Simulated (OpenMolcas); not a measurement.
**A workflow on H2O (water)**

Aim: a single-point energy (UHF/pcseg-0), then the energy (CASSCF(2,2)/pcseg-0), then the energy (CASPT2(2,2)/pcseg-0), then a single-point energy (SC-NEVPT2(2,2)/pcseg-0), then the energy (MRCI(2,2)/pcseg-0) of H2O (water). 

Program for the calculation: OpenMolcas 26.06.

**Experimental background.**

The water molecule has been measured as vapour, isolated in solid neon, and enclosed singly in $\mathrm{C_{60}}$, where the cage alters its properties.

Infrared absorption of solid $\mathrm{H_2O@C_{60}}$ at 5 K puts the bending fundamental $\nu_2$ at $1569.2\ \mathrm{cm^{-1}}$ for ortho and $1571.0\ \mathrm{cm^{-1}}$ for para water, and the symmetric stretch $\nu_1$ at $3573.2$ and $3573.7\ \mathrm{cm^{-1}}$ respectively [2]. The antisymmetric stretch $\nu_3$, an average of two rovibrational lines, is $3659.6\ \mathrm{cm^{-1}}$ [2]. Combination bands lie at $5205.2$ ($\nu_2+\nu_3$), $6716.6$ ($2\nu_2+\nu_3$, 10 K) and $7065.8\ \mathrm{cm^{-1}}$ ($\nu_1+\nu_3$) [2]. The overtones $2\nu_2$, $3105.5\ \mathrm{cm^{-1}}$ at 10 K, and $2\nu_1$, $7027.0\ \mathrm{cm^{-1}}$, are estimates from para lines less their rotational energy [2]. Relative to free water, the cage lowers the bend and its overtone by 1.6% and the other frequencies by about 2.4% [2]. In solid neon at 6.5 K, a water band in the bending region appears at $1595.9\ \mathrm{cm^{-1}}$ [3]. Anharmonicity places the fundamentals of free water below its harmonic wavenumbers, by roughly $180\ \mathrm{cm^{-1}}$ for the stretches and $50\ \mathrm{cm^{-1}}$ for the bend, and the cage shift is additional.

The caged molecule also absorbs at $110\ \mathrm{cm^{-1}}$ through quantised motion of its centre of mass [2]. Fitted ground-state rotational constants, which absorb translation–rotation coupling, are $A=24.15\pm0.17$, $B=15.3\pm0.8$ and $C=8.48\pm0.07\ \mathrm{cm^{-1}}$ [2]. The dipole moment is $0.50\pm0.05$ D from infrared intensities, against $0.51\pm0.05$ D from earlier dielectric measurements [2]. Both are about a quarter of the free-molecule value, a reduction ascribed to the opposing dipole induced in the cage [2].

For $\mathrm{H_2{}^{17}O}$ vapour at 0.1–0.3 Pa, Lamb-dip spectroscopy gives $216698971.73\pm0.02$ MHz for the $1_{11}\leftarrow0_{00}$ line of the $(200)\leftarrow(000)$ overtone, with hyperfine structure removed [4]. This is a single rovibrational line, not the band origin. The $^{17}\mathrm{O}$ quadrupole coupling constants in the excited (200) state are $\chi_{aa}=-8.86\pm0.09$ and $\chi_{bb}=-1.86\pm0.14$ MHz, with $3\sigma$ uncertainties [4].

Electron impact gives an appearance energy of $12.6\pm0.5$ eV for $\mathrm{H_2O^+}$, measured on residual water from a copper carboxylate sample [5]. Emission from excited $\mathrm{H_2O^+}$ in high bending levels begins at $15.8\pm0.3$ eV, compared with an earlier $15.0\pm0.5$ eV [1]; these are not lowest ionisation energies.

Dissociation to $\mathrm{OH}(A\,^2\Sigma^+)$ has an emission threshold of $9.4\pm0.3$ eV, just above the thermochemical minimum, while an earlier measurement gave $9.0\pm0.3$ eV [1]. The two agree within their uncertainties. Balmer-$\alpha$ emission from the hydrogen fragment starts at $17.74\pm0.3$ eV, and emission from $\mathrm{OH^+}(A\,^3\Pi)$ at about $23.0\pm0.3$ eV [1]. The latter exceeds its thermochemical minimum by more than 1 eV, so it is better read as an onset of detectable emission than as a reaction energy.

Sources

[1] "Diagnostics of collisions between electrons and water molecules in near-ultraviolet and visible wavelengths" (2019, arXiv:1909.08878)
[2] "Infrared spectroscopy of endohedral water in C$_{60}$" (2021, arXiv:2102.06389)
[3] "Separate silicate and carbonaceous solids formed from mixed atomic and molecular species diffusing in neon ice" (2020, arXiv:2002.10728)
[4] "Hyperfine-Resolved Near-Infrared Spectra of H217O" (2021, doi:10.1021/acs.jpca.1c05681)
[5] "Electron interaction with copper(II) carboxylate compounds" (2018, doi:10.3762/bjnano.9.38)

The runs below aren't set against these values.

### 1 The structure to begin with

The species is H2O (3 atoms), meant as a singlet with charge 0. SMILES: `O`. The O1–H3 distance was set to 2.399 Å, away from the relaxed value. At this shape a bond of the SMILES string is far longer than usual.

Bond lengths: O1–H2 0.960 Å.

### 2 The energy at UHF/pcseg-0 (run 1)

Input file step1.input:

```
* H2O Hartree-Fock
>>> EXPORT MOLCAS_PRINT=2

&gateway
 baslib
 $CurrDir
 coord
 3
 bohr
 O     -0.96574454     3.06778517    -0.16903600
 H      0.48783280     3.72578781     0.69249014
 H     -0.30953714    -1.41464898    -0.33013515
 basis
 pcseg-0
 group
 NoSym

&seward

&scf
 uhf
 scramble
 0.25
 prorbitals
 1 1
```

The basis set pcseg-0 is read from a file made from the Basis Set Exchange's data (not shown).

Started as:

```bash
$ export MOLCAS_MEM=1860
$ pymolcas step1.input > step1.log
```

Log:

```text
--- Start Module: gateway ---
[...]
--- Stop Module: gateway /rc=_RC_ALL_IS_WELL_ ---
--- Start Module: seward ---
[...]
      Basis functions           13
--- Stop Module: seward /rc=_RC_ALL_IS_WELL_ ---
--- Start Module: scf ---
[...]
       Convergence after  36 Iterations
[...]
::    Total SCF energy                                -75.6579185592
[...]
      Total spin, S                                     0.6079082760
[...]
      Total electronic charge=   10.000000
      Total            charge=   -0.000000
[...]
      Dipole Moment (debye):
      Origin of the operator (angstrom)=   -0.4486    1.5102   -0.0687
                   X=  1.6607E+00               Y=  7.6147E-01               Z=  9.8540E-01           Total=  2.0758E+00
      Quadrupole Moment (debye*angstrom):
[...]
--- Stop Module: scf /rc=_RC_ALL_IS_WELL_ ---
[...]
```

Run time: 2.2 s. Hardware: 1 thread of Arm Neoverse V1, shared host; peak memory 0.37 GiB.

### 3 The energy at CASSCF(2,2)/pcseg-0 (run 2)

Input file step2.inp:

```
>>> EXPORT MOLCAS_PRINT=2

&GATEWAY
  BasLib = $CurrDir
  Coord
  3
  bohr
  O     -0.96574454     3.06778517    -0.16903600
  H      0.48783280     3.72578781     0.69249014
  H     -0.30953714    -1.41464898    -0.33013515
  Basis = pcseg-0
  Group = NoSym

&SEWARD

&RASSCF
  FileOrb = $CurrDir/step1.UnaOrb
  Spin = 1
  Nactel = 2 0 0
  Inactive = 4
  Ras2 = 2
  OrbListing = Nothing
```

The basis set pcseg-0 is read from a file made from the Basis Set Exchange's data (not shown).

Started as:

```bash
$ export MOLCAS_MEM=1860
$ pymolcas step2.inp > step2.log
```

Log:

```text
--- Start Module: gateway ---
[...]
--- Stop Module: gateway /rc=_RC_ALL_IS_WELL_ ---
--- Start Module: seward ---
[...]
      Basis functions           13
--- Stop Module: seward /rc=_RC_ALL_IS_WELL_ ---
--- Start Module: rasscf ---
[...]
      Number of active orbitals                  2
[...]
      Spin quantum number                      0.0
[...]
      Active orbitals                            2
[...]
      Number of CSFs                             3
[...]
      Number of root(s) required                 1
[...]
      Convergence after  9 iterations
[...]
      printout of CI-coefficients larger than  0.05 for root  1
      energy=     -75.661782
      conf/sym  11     Coeff  Weight
             1  20  -0.81113 0.65794
             3  02   0.58486 0.34206
      Natural orbitals and occupation numbers for root  1
      sym 1:   1.315880   0.684120
      ************************************************************************************************************************
      *                                                    Final results                                                     *
[...]
::    RASSCF root number  1 Total energy:    -75.66178158
[...]
      Total electronic charge=   10.000000
      Total            charge=   -0.000000
[...]
      Dipole Moment (debye):
      Origin of the operator (angstrom)=   -0.4486    1.5102   -0.0687
                   X=  1.6747E+00               Y=  6.9197E-01               Z=  9.8496E-01           Total=  2.0624E+00
      Quadrupole Moment (debye*angstrom):
[...]
--- Stop Module: rasscf /rc=_RC_ALL_IS_WELL_ ---
[...]
```

Run time: 1.6 s. Hardware: 1 thread of Arm Neoverse V1, shared host; peak memory 0.37 GiB.

### 4 A single-point energy at CASPT2(2,2)/pcseg-0 (run 3)

Input file step3.input:

```
&GATEWAY
  BasLib=$CurrDir
  Coord
  3
  bohr
  O     -0.96574454     3.06778517    -0.16903600
  H      0.48783280     3.72578781     0.69249014
  H     -0.30953714    -1.41464898    -0.33013515
  Basis=pcseg-0
  Group=NoSym

&SEWARD

&RASSCF
  FileOrb=$CurrDir/step2.RasOrb
  Spin=1
  Nactel=2 0 0
  Inactive=4
  Ras2=2
  OrbListing=Nothing

&CASPT2
  Imaginary=0.1
  Frozen=1
```

The basis set pcseg-0 is read from a file made from the Basis Set Exchange's data (not shown).

Started as:

```bash
$ export MOLCAS_MEM=1860
$ pymolcas step3.input > step3.log
```

Log:

```text
--- Start Module: gateway ---
[...]
--- Stop Module: gateway /rc=_RC_ALL_IS_WELL_ ---
[...]
      Basis functions           13
[...]
--- Start Module: rasscf ---
[...]
      Number of active orbitals                  2
[...]
      Spin quantum number                      0.0
[...]
      Active orbitals                            2
[...]
      Number of CSFs                             3
[...]
      Number of root(s) required                 1
[...]
      Convergence after  4 iterations
[...]
      printout of CI-coefficients larger than  0.05 for root  1
      energy=     -75.661782
      conf/sym  11     Coeff  Weight
             1  20  -0.81114 0.65794
             3  02   0.58486 0.34206
      Natural orbitals and occupation numbers for root  1
      sym 1:   1.315880   0.684120
      ************************************************************************************************************************
      *                                                    Final results                                                     *
[...]
::    RASSCF root number  1 Total energy:    -75.66178158
[...]
      Total electronic charge=   10.000000
      Total            charge=   -0.000000
[...]
      Dipole Moment (debye):
      Origin of the operator (angstrom)=   -0.4486    1.5102   -0.0687
                   X=  1.6747E+00               Y=  6.9195E-01               Z=  9.8495E-01           Total=  2.0624E+00
      Quadrupole Moment (debye*angstrom):
[...]
--- Stop Module: rasscf /rc=_RC_ALL_IS_WELL_ ---
--- Start Module: caspt2 ---
[...]
 ###    WARNING: User changed nr of frozen orbitals.                         ###
 ###############################################################################
[...]
      E2 (Variational):          -0.0926832956
      Total energy:             -75.7544648758
[...]
      Reference weight:           0.97664
[...]
::    CASPT2 Root  1     Total energy:    -75.75446488
[...]
--- Stop Module: caspt2 /rc=_RC_ALL_IS_WELL_ ---
[...]
```

Wall time 1.7 s (1 thread of Arm Neoverse V1, shared host); peak memory 0.37 GiB.

### 5 The energy at SC-NEVPT2(2,2)/pcseg-0 (run 4)

Input file step4.input:

```
&gateway
baslib = $CurrDir
coord
3
bohr
O     -0.96574454     3.06778517    -0.16903600
H      0.48783280     3.72578781     0.69249014
H     -0.30953714    -1.41464898    -0.33013515
basis = pcseg-0
group = NoSym
&seward
&rasscf
fileorb = $CurrDir/step2.RasOrb
spin = 1
nactel = 2 0 0
inactive = 4
ras2 = 2
orblisting = Nothing
&caspt2
sc-nevpt2
frozen = 1
```

The basis set pcseg-0 is read from a file made from the Basis Set Exchange's data (not shown).

Started as:

```bash
$ export MOLCAS_MEM=1860
$ pymolcas step4.input > step4.log
```

Log:

```text
--- Start Module: gateway ---
[...]
--- Stop Module: gateway /rc=_RC_ALL_IS_WELL_ ---
[...]
      Basis functions           13
[...]
--- Start Module: rasscf ---
[...]
      Number of active orbitals                  2
[...]
      Spin quantum number                      0.0
[...]
      Active orbitals                            2
[...]
      Number of CSFs                             3
[...]
      Number of root(s) required                 1
[...]
      Convergence after  4 iterations
[...]
      printout of CI-coefficients larger than  0.05 for root  1
      energy=     -75.661782
      conf/sym  11     Coeff  Weight
             1  20  -0.81114 0.65794
             3  02   0.58486 0.34206
      Natural orbitals and occupation numbers for root  1
      sym 1:   1.315880   0.684120
      ************************************************************************************************************************
      *                                                    Final results                                                     *
[...]
::    RASSCF root number  1 Total energy:    -75.66178158
[...]
      Total electronic charge=   10.000000
      Total            charge=   -0.000000
[...]
      Dipole Moment (debye):
      Origin of the operator (angstrom)=   -0.4486    1.5102   -0.0687
                   X=  1.6747E+00               Y=  6.9195E-01               Z=  9.8495E-01           Total=  2.0624E+00
      Quadrupole Moment (debye*angstrom):
[...]
--- Stop Module: rasscf /rc=_RC_ALL_IS_WELL_ ---
--- Start Module: caspt2 ---
[...]
 ###    WARNING: User changed nr of frozen orbitals.                         ###
 ###############################################################################
[...]
      E2 (Variational):          -0.0913157334
[...]
      E2 (Variational):          -0.0912843225
      Total energy:             -75.7530659027
[...]
      Reference weight:           0.97740
[...]
::    SC-NEVPT2 Root  1     Total energy:    -75.75306590
[...]
--- Stop Module: caspt2 /rc=_RC_ALL_IS_WELL_ ---
[...]
```

Wall time 1.6 s (1 thread of Arm Neoverse V1, shared host); peak memory 0.37 GiB.

### 6 The energy at MRCI(2,2)/pcseg-0 (run 5)

Input file step5.input:

```
&GATEWAY
  BASLIB
  $CurrDir
  COORD
  3
  bohr
  O     -0.96574454     3.06778517    -0.16903600
  H      0.48783280     3.72578781     0.69249014
  H     -0.30953714    -1.41464898    -0.33013515
  BASIS
  pcseg-0
  GROUP
  NoSym

&SEWARD

&RASSCF
  FILEORB
  $CurrDir/step2.RasOrb
  SPIN
  1
  NACTEL
  2 0 0
  INACTIVE
  4
  RAS2
  2
  ORBLISTING
  Nothing

&MOTRA
  LUMORB
  FROZEN
  1

&GUGA
  ELECTRONS
  8
  SPIN
  1
  INACTIVE
  3
  ACTIVE
  2
  CIALL
  1

&MRCI
  SDCI
```

The basis set pcseg-0 is read from a file made from the Basis Set Exchange's data (not shown).

Started as:

```bash
$ export MOLCAS_MEM=1860
$ pymolcas step5.input > step5.log
```

Log:

```text
--- Start Module: gateway ---
[...]
--- Stop Module: gateway /rc=_RC_ALL_IS_WELL_ ---
[...]
      Basis functions           13
[...]
      Number of active orbitals                  2
[...]
      Spin quantum number                      0.0
[...]
      Active orbitals                            2
[...]
      Number of CSFs                             3
[...]
      Number of root(s) required                 1
[...]
      Convergence after  4 iterations
[...]
      printout of CI-coefficients larger than  0.05 for root  1
      energy=     -75.661782
      conf/sym  11     Coeff  Weight
             1  20  -0.81114 0.65794
             3  02   0.58486 0.34206
      Natural orbitals and occupation numbers for root  1
      sym 1:   1.315880   0.684120
      ************************************************************************************************************************
      *                                                    Final results                                                     *
[...]
::    RASSCF root number  1 Total energy:    -75.66178158
[...]
      Dipole Moment (debye):
      Origin of the operator (angstrom)=   -0.4486    1.5102   -0.0687
                   X=  1.6747E+00               Y=  6.9195E-01               Z=  9.8495E-01           Total=  2.0624E+00
      Quadrupole Moment (debye*angstrom):
[...]
      *** WARNING: Default frozen orbitals is overwritten by user input.
      *** Default values:   1
[...]
--- Start Module: guga ---
[...]
--- Stop Module: guga /rc=_RC_ALL_IS_WELL_ ---
--- Start Module: mrci ---
[...]
       (But an ACPF correction will be computed)
       USE THE DEFAULT ACPF G-VALUE GFAC=  0.25000000000000000
[...]
                      CI ENERGY:   -75.75996514
[...]
                ACPF CORRECTION:    -0.00212899
[...]
      Total electronic charge=   10.000000
      Total            charge=   -0.000000
[...]
     ACPF CORRECTION:     -0.00212899
[...]
  CI State   1     Total energy:    -75.75996514     QDav:     -0.00285932     QACPF:     -0.00212899
[...]
--- Stop Module: mrci /rc=_RC_ALL_IS_WELL_ ---
[...]
```

Run time: 1.7 s. Hardware: 1 thread of Arm Neoverse V1, shared host; peak memory 0.37 GiB.

### 7 Summary of results

| quantity | value |
| --- | --- |
| run 1, UHF/pcseg-0: total energy | -75.65792 Eh |
| run 1, UHF/pcseg-0: dipole moment | 2.08 D |
| run 1, UHF/pcseg-0: HOMO energy | -13.22 eV |
| run 1, UHF/pcseg-0: LUMO energy | 2.40 eV |
| run 1, UHF/pcseg-0: HOMO–LUMO gap | 15.63 eV |
| run 1, UHF/pcseg-0: ⟨S²⟩ | 0.977 |
| run 2, CASSCF(2,2)/pcseg-0: total energy | -75.66178 Eh |
| run 2, CASSCF(2,2)/pcseg-0: dipole moment (CASSCF density) | 2.06 D |
| run 3, CASPT2(2,2)/pcseg-0: total energy | -75.75446 Eh |
| run 3, CASPT2(2,2)/pcseg-0: dipole moment (CASSCF density) | 2.06 D |
| run 4, SC-NEVPT2(2,2)/pcseg-0: total energy | -75.75307 Eh |
| run 4, SC-NEVPT2(2,2)/pcseg-0: dipole moment (CASSCF density) | 2.06 D |
| run 5, MRCI(2,2)/pcseg-0: total energy | -75.75997 Eh |
| run 5, MRCI(2,2)/pcseg-0: dipole moment (CASSCF density) | 2.06 D |

⟨S²⟩ (run 1, UHF/pcseg-0) is 0.98 where a pure singlet has 0.00: the reference is spin-contaminated. Mulliken charges (run 4, SC-NEVPT2(2,2)/pcseg-0) of the CASSCF density run from -0.37 on O1 to +0.38 on H2; they depend strongly on the basis. Mulliken charges (run 5, MRCI(2,2)/pcseg-0) of the CASSCF density run from -0.37 on O1 to +0.38 on H2; they depend strongly on the basis.
